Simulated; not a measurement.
A calculation on 1T (CdI2-type) SnS₂ returned lattice constant a 3.624 Å, lattice parameter c 5.740 Å, equilibrium volume per atom 21.76 Å³/atom.

For reference: lattice constant a 3.646 Å (measured, room temperature, no zero-point or thermal correction, our sources range from 3.640 to 3.650; as tabulated in Lima et al. (2018), arXiv:1803.05430); lattice parameter c 5.893 Å (measured, room temperature, no zero-point or thermal correction; as tabulated in Lima et al. (2018), arXiv:1803.05430).

### Question
Which level of theory produced these numbers?
A) PBEsol+SOC
B) HSE06-D3(BJ)
C) revPBE
D) PBE0-D4

### Answer
B, HSE06-D3(BJ)

The others give: revPBE 3.729 Å, 8.412 Å, 33.77 Å³/atom; PBE0-D4 3.628 Å, 5.817 Å, 22.10 Å³/atom; PBEsol+SOC 3.650 Å, 6.065 Å, 23.33 Å³/atom.

Unless a cell is named, each level is at its own relaxed cell (HSE06-D3(BJ) 21.76, PBE0-D4 22.10, PBEsol+SOC 23.33, revPBE 33.77 Å³/atom).

Caveats: for a layered or molecular solid the relaxed cell lies over 5 % above the published volume, where the minimum can be shallow (revPBE); the cell comes from a level without a dispersion term, which matters for the spacing of layers, chains or molecules (revPBE, PBEsol+SOC). The program's density-functional and Hartree–Fock values are scalar-relativistic unless marked +SOC, with PAW data made under PBE.
